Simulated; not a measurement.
According to plane-wave PAW LDA, Te in the trigonal Se type structure (P3_121) relaxes to a = 4.278 Å, c = 5.928 Å.

Electronic character: no gap, with almost no states at the Fermi level (zero-gap or semimetallic).

Measured, for comparison: gap (eV) 0.33 [compiled measured gap; temperature not stated; as given in Manish Kothakonda, Aaron D. Kaplan, Eric B. Isaacs et al., ACS Materials Au (2022), arXiv:2208.02841] against 0.00 (no spin–orbit coupling); V (Å³/atom) 33.30 [static lattice; 0 K; as given in K. Lejaeghere, V. Van Speybroeck, G. Van Oost et al., Critical reviews in solid state and materials sciences (2013), arXiv:1204.2733] against 31.32. The calculation is for a static lattice.

Symmetry was held in the LDA relaxation. A crystal of weakly bound chains computed without a dispersion correction: the cell and the soft elastic constants depend strongly on that. Spin–orbit coupling is left out wherever it is not named.

Potentials: the later of the program's two PAW sets.
